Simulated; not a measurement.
# CHP (singlet): PBE, r2SCAN, PBE0, B3LYP, wB97M-V, B2PLYP, RPA-PBE over vertical spin and charge gaps, cc-pVDZ

How well do these functionals follow the top wave-function level for CHP (singlet) over vertical spin and charge gaps?

Method: cc-pVDZ, all electrons in the functionals, frozen cores in the correlation of double hybrids and RPA; program: unnamed code, Gaussian basis.

Plan: PBE, r2SCAN, PBE0, B3LYP, wB97M-V, B2PLYP, RPA-PBE, at charge 0, singlet; charge 0, triplet; charge 1, doublet.

4 further runs of the same task are left out: 4 set aside as unsound or not needed.

## Step 1: What is computed

The geometry is a PBE0/def2-TZVP stationary point (not a proven minimum).

3 atoms, charge 0, spin multiplicity 1.

Atoms are counted from 1 here; the program's logs count them from 0.

Bond lengths: C1–P2 1.596 Å, P2–H3 1.420 Å. Angles: C1–P2–H3 180.0°.

Coordinates:

```xyz
3

C     0.00000    0.00000    1.53720
P     0.00000    0.00000   -0.05850
H     0.00000    0.00000   -1.47870
```

No dispersion term is added; wB97M-V holds VV10 nonlocal correlation. B3LYP takes the VWN-RPA correlation.

The geometry shown and the zero of energy belong to the point charge 0, singlet. The yardstick, RCCSDTQ, and other wave-function levels (R restricted, U unrestricted, valence and pair active spaces) come from earlier runs.

## Step 2: PBE, charge 0, singlet

Input file in.yaml:

```yaml
crystal:
  periodic: [false, false, false]
  atoms:
    - {symbol: C, position_ang: [0.000000, 0.000000, 1.537200]}
    - {symbol: P, position_ang: [0.000000, 0.000000, -0.058500]}
    - {symbol: H, position_ang: [0.000000, 0.000000, -1.478700]}
basis:
  gaussian: {orbitals: cc-pVDZ}
magnetization: {spin_polarized: true, initial_magnetization: 0}
hamiltonian: {xc: {name: PBE}}
output: {orbitals: {seedname: orbitals}}
```

Launch:

```bash
$ dft run in.yaml --threads 1 --pin off --events-out ev --progress --plain --max-ram 2816MiB --backend cpu
```

Log:

```text
Functional definition: PBE
  name "PBE"
  cite "Perdew, Burke & Ernzerhof, Phys. Rev. Lett. 77, 3865 (1996) doi:10.1103/PhysRevLett.77.3865"
  parent pbe
  parameter kappa = 0.804
  parameter beta = 0.06672455060314922
  exchange = pbe_x(kappa = kappa, mu = beta*pi^2/3)
  correlation = pbe_c(beta = beta)
369 factors; integrals over basis functions are off by at most 1.2e-3 eV
mean field evaluation 1: about -10320.3217 eV, gradient 4.4e1 eV
mean field evaluation 2: about -10235.5550 eV, gradient 9.2e1 eV
mean field evaluation 4: about -10331.2208 eV, gradient 3.8e0 eV
mean field evaluation 8: about -10331.3541 eV, gradient 1.9e-1 eV
mean field evaluation 16: about -10331.3543 eV, gradient 2.9e-6 eV
mean field -10331.35427561 eV, -379.6702667852 hartree, gradient 2.9e-6 eV, S^2 0.000000; 0 other end points of the search recorded, 0 dependent functions left out
reference -10331.35429739 eV, -379.6702675858 hartree; 11, 11 occupied and 26, 26 virtual orbitals, 369 factors
Total energy: -10331.35429739 eV, -379.6702675858 hartree
```

Run time: 0.61 s. Hardware: 1 thread of AMD EPYC 7R13, shared host.

From the report: ⟨S²⟩ of the determinant 0.000 (pure singlet: 0.00).

## Step 3: PBE, charge 0, triplet

Changes to in.yaml since step 2:

```diff
@@ -8,3 +8,3 @@
   gaussian: {orbitals: cc-pVDZ}
-magnetization: {spin_polarized: true, initial_magnetization: 0}
+magnetization: {spin_polarized: true, initial_magnetization: 2}
 hamiltonian: {xc: {name: PBE}}
```

The command is unchanged.

Log, shortened:

```text
Functional definition: PBE
  name "PBE"
  cite "Perdew, Burke & Ernzerhof, Phys. Rev. Lett. 77, 3865 (1996) doi:10.1103/PhysRevLett.77.3865"
  parent pbe
[...]
369 factors; integrals over basis functions are off by at most 1.2e-3 eV
[...]
mean field -10327.83450069 eV, -379.5409174427 hartree, gradient 3.2e-6 eV, S^2 2.007491; 16 other end points of the search recorded, 0 dependent functions left out
reference -10327.83452292 eV, -379.5409182596 hartree; 12, 10 occupied and 25, 27 virtual orbitals, 369 factors
Total energy: -10327.83452292 eV, -379.5409182596 hartree
```

Run time: 5 s. Hardware: 1 thread of AMD EPYC 7R13, shared host.

From the report: ⟨S²⟩ of the determinant 2.007 (pure triplet: 2.00).

From charge 0, singlet: +339.6 kJ/mol.

## Step 4: PBE, charge 1, doublet

Changes to in.yaml since step 3:

```diff
@@ -8,3 +8,4 @@
   gaussian: {orbitals: cc-pVDZ}
-magnetization: {spin_polarized: true, initial_magnetization: 2}
+total_charge: 1
+magnetization: {spin_polarized: true, initial_magnetization: 1}
 hamiltonian: {xc: {name: PBE}}
```

The command is unchanged.

Log:

```text
Functional definition: PBE
  name "PBE"
  cite "Perdew, Burke & Ernzerhof, Phys. Rev. Lett. 77, 3865 (1996) doi:10.1103/PhysRevLett.77.3865"
  parent pbe
  parameter kappa = 0.804
  parameter beta = 0.06672455060314922
  exchange = pbe_x(kappa = kappa, mu = beta*pi^2/3)
  correlation = pbe_c(beta = beta)
369 factors; integrals over basis functions are off by at most 1.2e-3 eV
mean field evaluation 1: about -10307.2294 eV, gradient 4.6e1 eV
mean field evaluation 2: about -10229.9600 eV, gradient 8.8e1 eV
mean field evaluation 4: about -10318.3062 eV, gradient 1.8e1 eV
mean field evaluation 8: about -10320.2618 eV, gradient 4.9e0 eV
mean field evaluation 16: about -10320.4424 eV, gradient 1.8e-3 eV
mean field evaluation 32: about -10320.4424 eV, gradient 1.4e-5 eV
mean field evaluation 64: about -10320.4579 eV, gradient 1.8e-6 eV
mean field -10320.45794493 eV, -379.2698340185 hartree, gradient 4.7e-6 eV, S^2 0.768323; 6 other end points of the search recorded, 0 dependent functions left out
reference -10320.45796737 eV, -379.2698348431 hartree; 11, 10 occupied and 26, 27 virtual orbitals, 369 factors
Total energy: -10320.45796737 eV, -379.2698348431 hartree
```

Wall time 2.1 s (1 thread of AMD EPYC 7R13, shared host).

From the report: ⟨S²⟩ of the determinant 0.768 (pure doublet: 0.75).

From charge 0, singlet: +1051.3 kJ/mol.

## Step 5: r2SCAN, charge 0, singlet

Changes to in.yaml since step 4:

```diff
@@ -8,5 +8,3 @@
   gaussian: {orbitals: cc-pVDZ}
-total_charge: 1
-magnetization: {spin_polarized: true, initial_magnetization: 1}
-hamiltonian: {xc: {name: PBE}}
-output: {orbitals: {seedname: orbitals}}
+magnetization: {spin_polarized: true, initial_magnetization: 0}
+hamiltonian: {xc: {name: r2SCAN}}
```

Launched as before.

Log:

```text
Functional definition: r2SCAN
  name "r2SCAN"
  cite "Furness, Kaplan, Ning, Perdew & Sun, J. Phys. Chem. Lett. 11, 8208 (2020) doi:10.1021/acs.jpclett.0c02405"
  cite "Furness, Kaplan, Ning, Perdew & Sun, J. Phys. Chem. Lett. 11, 9248 (2020) doi:10.1021/acs.jpclett.0c03077"
  parent r2scan
  parameter k0 = 0.174
  parameter k1 = 0.065
  parameter a1 = 4.9479
  exchange = r2scan_x(k0 = k0, k1 = k1, a1 = a1)
  correlation = r2scan_c
369 factors; integrals over basis functions are off by at most 1.2e-3 eV
mean field evaluation 1: about -10326.8392 eV, gradient 3.9e1 eV
mean field evaluation 2: about -10256.0002 eV, gradient 8.5e1 eV
mean field evaluation 4: about -10335.4670 eV, gradient 2.2e0 eV
mean field evaluation 8: about -10335.5079 eV, gradient 1.3e-1 eV
mean field evaluation 16: about -10334.4401 eV, gradient 4.5e0 eV
mean field -10335.50798475 eV, -379.8229127805 hartree, gradient 8.1e-6 eV, S^2 0.000000; 1 other end points of the search recorded, 0 dependent functions left out
reference -10335.50799101 eV, -379.8229130107 hartree; 11, 11 occupied and 26, 26 virtual orbitals, 369 factors
Total energy: -10335.50799101 eV, -379.8229130107 hartree
```

Run time: 1.5 s. Hardware: 1 thread of AMD EPYC 7R13, shared host.

From the report: ⟨S²⟩ of the determinant 0.000 (pure singlet: 0.00).

## Step 6: r2SCAN, charge 0, triplet

Changes to in.yaml since step 5:

```diff
@@ -8,3 +8,4 @@
   gaussian: {orbitals: cc-pVDZ}
-magnetization: {spin_polarized: true, initial_magnetization: 0}
+magnetization: {spin_polarized: true, initial_magnetization: 2}
 hamiltonian: {xc: {name: r2SCAN}}
+output: {forces: true}
```

Same command.

Log, shortened:

```text
Functional definition: r2SCAN
  name "r2SCAN"
  cite "Furness, Kaplan, Ning, Perdew & Sun, J. Phys. Chem. Lett. 11, 8208 (2020) doi:10.1021/acs.jpclett.0c02405"
  cite "Furness, Kaplan, Ning, Perdew & Sun, J. Phys. Chem. Lett. 11, 9248 (2020) doi:10.1021/acs.jpclett.0c03077"
  parent r2scan
[...]
369 factors; integrals over basis functions are off by at most 1.2e-3 eV
[...]
mean field -10332.21923663 eV, -379.7020535165 hartree, gradient 1.5e-7 eV, S^2 2.017507; 12 other end points of the search recorded, 0 dependent functions left out
[...]
reference -10332.21924315 eV, -379.7020537560 hartree; 12, 10 occupied and 25, 27 virtual orbitals, 369 factors
Total energy: -10332.21924315 eV, -379.7020537560 hartree
Atom 0 at     0.000000     0.000000     1.537200 Å, force    -0.000000     0.000000     7.277675 eV/Å
Atom 1 at     0.000000     0.000000    -0.058500 Å, force     0.000000    -0.000000    -7.023259 eV/Å
Atom 2 at     0.000000     0.000000    -1.478700 Å, force    -0.000000     0.000000    -0.254416 eV/Å
Dipole moment:    -0.000000    -0.000000    -0.687275 e Å
```

It took 8.5 s on 1 thread of AMD EPYC 7R13, shared host.

From the report: ⟨S²⟩ of the determinant 2.018 (pure triplet: 2.00).

From charge 0, singlet: +317.3 kJ/mol.

## Step 7: r2SCAN, charge 1, doublet

Changes to in.yaml since step 6:

```diff
@@ -8,4 +8,4 @@
   gaussian: {orbitals: cc-pVDZ}
-magnetization: {spin_polarized: true, initial_magnetization: 2}
+total_charge: 1
+magnetization: {spin_polarized: true, initial_magnetization: 1}
 hamiltonian: {xc: {name: r2SCAN}}
-output: {forces: true}
```

Launched as before.

Log, shortened:

```text
Functional definition: r2SCAN
  name "r2SCAN"
  cite "Furness, Kaplan, Ning, Perdew & Sun, J. Phys. Chem. Lett. 11, 8208 (2020) doi:10.1021/acs.jpclett.0c02405"
  cite "Furness, Kaplan, Ning, Perdew & Sun, J. Phys. Chem. Lett. 11, 9248 (2020) doi:10.1021/acs.jpclett.0c03077"
  parent r2scan
[...]
369 factors; integrals over basis functions are off by at most 1.2e-3 eV
[...]
mean field -10324.74462057 eV, -379.4273664427 hartree, gradient 5.8e-6 eV, S^2 1.092102; 5 other end points of the search recorded, 0 dependent functions left out
reference -10324.74462723 eV, -379.4273666873 hartree; 11, 10 occupied and 26, 27 virtual orbitals, 369 factors
Total energy: -10324.74462723 eV, -379.4273666873 hartree
```

It took 6 s on 1 thread of AMD EPYC 7R13, shared host.

From the report: ⟨S²⟩ of the determinant 1.092 (pure doublet: 0.75).

From charge 0, singlet: +1038.5 kJ/mol.

## Step 8: PBE0, charge 0, singlet

Changes to in.yaml since step 7:

```diff
@@ -8,4 +8,4 @@
   gaussian: {orbitals: cc-pVDZ}
-total_charge: 1
-magnetization: {spin_polarized: true, initial_magnetization: 1}
-hamiltonian: {xc: {name: r2SCAN}}
+magnetization: {spin_polarized: true, initial_magnetization: 0}
+hamiltonian: {xc: {name: PBE0}}
+output: {orbitals: {seedname: orbitals}}
```

Launched as before.

Log:

```text
Functional definition: PBE0
  name "PBE0"
  cite "Adamo & Barone, J. Chem. Phys. 110, 6158 (1999) doi:10.1063/1.478522"
  cite "Perdew, Burke & Ernzerhof, Phys. Rev. Lett. 77, 3865 (1996) doi:10.1103/PhysRevLett.77.3865"
  parent pbe
  parameter a = 0.25
  parameter kappa = 0.804
  parameter beta = 0.06672455060314922
  exchange = (1 - a)*pbe_x(kappa = kappa, mu = beta*pi^2/3) + a*exact_x
  correlation = pbe_c(beta = beta)
369 factors; integrals over basis functions are off by at most 1.2e-3 eV
mean field evaluation 1: about -10326.1662 eV, gradient 3.1e1 eV
mean field evaluation 2: about -10282.2604 eV, gradient 7.5e1 eV
mean field evaluation 4: about -10331.7528 eV, gradient 1.2e0 eV
mean field evaluation 8: about -10331.8334 eV, gradient 4.2e-2 eV
mean field evaluation 16: about -10330.7614 eV, gradient 4.4e0 eV
mean field -10331.83344552 eV, -379.6878759547 hartree, gradient 3.5e-5 eV, S^2 0.000000; 1 other end points of the search recorded, 0 dependent functions left out
reference -10331.83346171 eV, -379.6878765497 hartree; 11, 11 occupied and 26, 26 virtual orbitals, 369 factors
Total energy: -10331.83346171 eV, -379.6878765497 hartree
```

Wall time 1 s (1 thread of AMD EPYC 7R13, shared host).

From the report: ⟨S²⟩ of the determinant 0.000 (pure singlet: 0.00).

## Step 9: PBE0, charge 0, triplet

Changes to in.yaml since step 8:

```diff
@@ -8,4 +8,4 @@
   gaussian: {orbitals: cc-pVDZ}
-magnetization: {spin_polarized: true, initial_magnetization: 0}
+magnetization: {spin_polarized: true, initial_magnetization: 2}
 hamiltonian: {xc: {name: PBE0}}
-output: {orbitals: {seedname: orbitals}}
+output: {forces: true, orbitals: {seedname: orbitals}}
```

The command is unchanged.

Log, shortened:

```text
Functional definition: PBE0
  name "PBE0"
  cite "Adamo & Barone, J. Chem. Phys. 110, 6158 (1999) doi:10.1063/1.478522"
  cite "Perdew, Burke & Ernzerhof, Phys. Rev. Lett. 77, 3865 (1996) doi:10.1103/PhysRevLett.77.3865"
  parent pbe
[...]
369 factors; integrals over basis functions are off by at most 1.2e-3 eV
[...]
mean field -10328.55635772 eV, -379.5674451991 hartree, gradient 1.8e-6 eV, S^2 2.012159; 6 other end points of the search recorded, 0 dependent functions left out
[...]
reference -10328.55637417 eV, -379.5674458038 hartree; 12, 10 occupied and 25, 27 virtual orbitals, 369 factors
Total energy: -10328.55637417 eV, -379.5674458038 hartree
Atom 0 at     0.000000     0.000000     1.537200 Å, force    -0.000000    -0.000000     7.083564 eV/Å
Atom 1 at     0.000000     0.000000    -0.058500 Å, force     0.000000     0.000000    -6.957943 eV/Å
Atom 2 at     0.000000     0.000000    -1.478700 Å, force    -0.000000    -0.000000    -0.125621 eV/Å
Dipole moment:    -0.000000    -0.000000    -0.704330 e Å
```

It took 4 s on 1 thread of AMD EPYC 7R13, shared host.

From the report: ⟨S²⟩ of the determinant 2.012 (pure triplet: 2.00).

From charge 0, singlet: +316.2 kJ/mol.

## Step 10: PBE0, charge 1, doublet

Changes to in.yaml since step 9:

```diff
@@ -8,4 +8,5 @@
   gaussian: {orbitals: cc-pVDZ}
-magnetization: {spin_polarized: true, initial_magnetization: 2}
+total_charge: 1
+magnetization: {spin_polarized: true, initial_magnetization: 1}
 hamiltonian: {xc: {name: PBE0}}
-output: {forces: true, orbitals: {seedname: orbitals}}
+output: {orbitals: {seedname: orbitals}}
```

The command is unchanged.

Log, shortened:

```text
Functional definition: PBE0
  name "PBE0"
  cite "Adamo & Barone, J. Chem. Phys. 110, 6158 (1999) doi:10.1063/1.478522"
  cite "Perdew, Burke & Ernzerhof, Phys. Rev. Lett. 77, 3865 (1996) doi:10.1103/PhysRevLett.77.3865"
  parent pbe
[...]
369 factors; integrals over basis functions are off by at most 1.2e-3 eV
[...]
mean field -10320.99834945 eV, -379.2896935184 hartree, gradient 1.7e-6 eV, S^2 0.776619; 6 other end points of the search recorded, 0 dependent functions left out
reference -10320.99836659 eV, -379.2896941482 hartree; 11, 10 occupied and 26, 27 virtual orbitals, 369 factors
Total energy: -10320.99836659 eV, -379.2896941482 hartree
```

Wall time 2.2 s (1 thread of AMD EPYC 7R13, shared host).

From the report: ⟨S²⟩ of the determinant 0.777 (pure doublet: 0.75).

From charge 0, singlet: +1045.4 kJ/mol.

## Step 11: B3LYP, charge 0, singlet

Changes to in.yaml since step 10:

```diff
@@ -8,5 +8,3 @@
   gaussian: {orbitals: cc-pVDZ}
-total_charge: 1
-magnetization: {spin_polarized: true, initial_magnetization: 1}
-hamiltonian: {xc: {name: PBE0}}
-output: {orbitals: {seedname: orbitals}}
+magnetization: {spin_polarized: true, initial_magnetization: 0}
+hamiltonian: {xc: {name: B3LYP}}
```

Same command.

Log, shortened:

```text
Functional definition: B3LYP
  name "B3LYP"
  cite "Stephens, Devlin, Chabalowski & Frisch, J. Phys. Chem. 98, 11623 (1994) doi:10.1021/j100096a001"
  cite "Becke, Phys. Rev. A 38, 3098 (1988) doi:10.1103/PhysRevA.38.3098"
  cite "Lee, Yang & Parr, Phys. Rev. B 37, 785 (1988) doi:10.1103/PhysRevB.37.785"
  cite "Vosko, Wilk & Nusair, Can. J. Phys. 58, 1200 (1980) doi:10.1139/p80-159"
[...]
369 factors; integrals over basis functions are off by at most 1.2e-3 eV
[...]
mean field -10337.30508904 eV, -379.8889551452 hartree, gradient 2.4e-5 eV, S^2 0.000000; 1 other end points of the search recorded, 0 dependent functions left out
reference -10337.30525669 eV, -379.8889613063 hartree; 11, 11 occupied and 26, 26 virtual orbitals, 369 factors
Total energy: -10337.30525669 eV, -379.8889613063 hartree
```

It took 0.79 s on 1 thread of AMD EPYC 7R13, shared host.

From the report: ⟨S²⟩ of the determinant 0.000 (pure singlet: 0.00).

## Step 12: B3LYP, charge 0, triplet

Changes to in.yaml since step 11:

```diff
@@ -8,3 +8,3 @@
   gaussian: {orbitals: cc-pVDZ}
-magnetization: {spin_polarized: true, initial_magnetization: 0}
+magnetization: {spin_polarized: true, initial_magnetization: 2}
 hamiltonian: {xc: {name: B3LYP}}
```

The command is unchanged.

Log, shortened:

```text
Functional definition: B3LYP
  name "B3LYP"
  cite "Stephens, Devlin, Chabalowski & Frisch, J. Phys. Chem. 98, 11623 (1994) doi:10.1021/j100096a001"
  cite "Becke, Phys. Rev. A 38, 3098 (1988) doi:10.1103/PhysRevA.38.3098"
  cite "Lee, Yang & Parr, Phys. Rev. B 37, 785 (1988) doi:10.1103/PhysRevB.37.785"
  cite "Vosko, Wilk & Nusair, Can. J. Phys. 58, 1200 (1980) doi:10.1139/p80-159"
[...]
369 factors; integrals over basis functions are off by at most 1.2e-3 eV
[...]
mean field -10333.89856041 eV, -379.7637675271 hartree, gradient 2.3e-6 eV, S^2 2.008404; 12 other end points of the search recorded, 0 dependent functions left out
reference -10333.89872576 eV, -379.7637736035 hartree; 12, 10 occupied and 25, 27 virtual orbitals, 369 factors
Total energy: -10333.89872576 eV, -379.7637736035 hartree
```

It took 4.6 s on 1 thread of AMD EPYC 7R13, shared host.

From the report: ⟨S²⟩ of the determinant 2.008 (pure triplet: 2.00).

From charge 0, singlet: +328.7 kJ/mol.

## Step 13: B3LYP, charge 1, doublet

Changes to in.yaml since step 12:

```diff
@@ -8,3 +8,4 @@
   gaussian: {orbitals: cc-pVDZ}
-magnetization: {spin_polarized: true, initial_magnetization: 2}
+total_charge: 1
+magnetization: {spin_polarized: true, initial_magnetization: 1}
 hamiltonian: {xc: {name: B3LYP}}
```

The command is unchanged.

Log, shortened:

```text
Functional definition: B3LYP
  name "B3LYP"
  cite "Stephens, Devlin, Chabalowski & Frisch, J. Phys. Chem. 98, 11623 (1994) doi:10.1021/j100096a001"
  cite "Becke, Phys. Rev. A 38, 3098 (1988) doi:10.1103/PhysRevA.38.3098"
  cite "Lee, Yang & Parr, Phys. Rev. B 37, 785 (1988) doi:10.1103/PhysRevB.37.785"
  cite "Vosko, Wilk & Nusair, Can. J. Phys. 58, 1200 (1980) doi:10.1139/p80-159"
[...]
369 factors; integrals over basis functions are off by at most 1.2e-3 eV
[...]
mean field -10326.45081465 eV, -379.4900679187 hartree, gradient 4.2e-6 eV, S^2 0.757520; 4 other end points of the search recorded, 0 dependent functions left out
reference -10326.45098786 eV, -379.4900742840 hartree; 11, 10 occupied and 26, 27 virtual orbitals, 369 factors
Total energy: -10326.45098786 eV, -379.4900742840 hartree
```

It took 2.5 s on 1 thread of AMD EPYC 7R13, shared host.

From the report: ⟨S²⟩ of the determinant 0.758 (pure doublet: 0.75).

From charge 0, singlet: +1047.3 kJ/mol.

## Step 14: wB97M-V, charge 0, singlet

Changes to in.yaml since step 13:

```diff
@@ -8,4 +8,4 @@
   gaussian: {orbitals: cc-pVDZ}
-total_charge: 1
-magnetization: {spin_polarized: true, initial_magnetization: 1}
-hamiltonian: {xc: {name: B3LYP}}
+magnetization: {spin_polarized: true, initial_magnetization: 0}
+hamiltonian: {xc: {name: wB97M-V}}
+output: {orbitals: {seedname: orbitals}}
```

Launched as before.

Log, shortened:

```text
Functional definition: wB97M-V
  name "wB97M-V"
  cite "Mardirossian & Head-Gordon, J. Chem. Phys. 144, 214110 (2016) doi:10.1063/1.4952647"
  cite "Becke, J. Chem. Phys. 107, 8554 (1997) doi:10.1063/1.475007"
  cite "Vydrov & Van Voorhis, J. Chem. Phys. 133, 244103 (2010) doi:10.1063/1.3521275"
  # Of w^i u^j: cxij and so on, Table III.
[...]
  gx(w, u) = 1 - cx + cx01*u + cx10*w
  gss(w, u) = css00 + css04*u^4 + css10*w + css20*w^2 + css43*w^4*u^3
  gos(w, u) = cos00 + cos10*w + (cos20 + cos21*u)*w^2 + (cos60 + cos61*u)*w^6
[...]
      + integral(e_c_pw_mod_opposite_spin*gos(b97_w_opposite, b97_u_opposite)) + vv10(b, c)
369 factors; integrals over basis functions are off by at most 1.2e-3 eV
111 factors; integrals over basis functions are off by at most 2.7e-5 eV
[...]
mean field -10335.68361609 eV, -379.8293671132 hartree, gradient 3.5e-5 eV, S^2 0.000000; 0 other end points of the search recorded, 0 dependent functions left out
reference -10335.68364145 eV, -379.8293680452 hartree; 11, 11 occupied and 26, 26 virtual orbitals, 369 factors
Total energy: -10335.68364145 eV, -379.8293680452 hartree
```

Run time: 2.5 s. Hardware: 1 thread of AMD EPYC 7R13, shared host.

From the report: ⟨S²⟩ of the determinant 0.000 (pure singlet: 0.00).

## Step 15: wB97M-V, charge 0, triplet

Changes to in.yaml since step 14:

```diff
@@ -8,4 +8,4 @@
   gaussian: {orbitals: cc-pVDZ}
-magnetization: {spin_polarized: true, initial_magnetization: 0}
+magnetization: {spin_polarized: true, initial_magnetization: 2}
 hamiltonian: {xc: {name: wB97M-V}}
-output: {orbitals: {seedname: orbitals}}
+output: {forces: true, orbitals: {seedname: orbitals}}
```

Same command.

Log, shortened:

```text
Functional definition: wB97M-V
  name "wB97M-V"
  cite "Mardirossian & Head-Gordon, J. Chem. Phys. 144, 214110 (2016) doi:10.1063/1.4952647"
  cite "Becke, J. Chem. Phys. 107, 8554 (1997) doi:10.1063/1.475007"
  cite "Vydrov & Van Voorhis, J. Chem. Phys. 133, 244103 (2010) doi:10.1063/1.3521275"
  # Of w^i u^j: cxij and so on, Table III.
[...]
  gx(w, u) = 1 - cx + cx01*u + cx10*w
  gss(w, u) = css00 + css04*u^4 + css10*w + css20*w^2 + css43*w^4*u^3
  gos(w, u) = cos00 + cos10*w + (cos20 + cos21*u)*w^2 + (cos60 + cos61*u)*w^6
[...]
      + integral(e_c_pw_mod_opposite_spin*gos(b97_w_opposite, b97_u_opposite)) + vv10(b, c)
369 factors; integrals over basis functions are off by at most 1.2e-3 eV
111 factors; integrals over basis functions are off by at most 2.7e-5 eV
[...]
mean field -10332.08327395 eV, -379.6970569802 hartree, gradient 3.5e-6 eV, S^2 2.005367; 7 other end points of the search recorded, 0 dependent functions left out
[...]
reference -10332.08329884 eV, -379.6970578946 hartree; 12, 10 occupied and 25, 27 virtual orbitals, 369 factors
Total energy: -10332.08329884 eV, -379.6970578946 hartree
Atom 0 at     0.000000     0.000000     1.537200 Å, force     0.000000     0.000000     6.955485 eV/Å
Atom 1 at     0.000000     0.000000    -0.058500 Å, force    -0.000000    -0.000000    -7.082423 eV/Å
Atom 2 at     0.000000     0.000000    -1.478700 Å, force     0.000000     0.000000     0.126938 eV/Å
Dipole moment:     0.000000    -0.000000    -0.732316 e Å
```

It took 11 s on 1 thread of AMD EPYC 7R13, shared host.

From the report: ⟨S²⟩ of the determinant 2.005 (pure triplet: 2.00).

From charge 0, singlet: +347.4 kJ/mol.

(Part 1 of 2 ends here.)
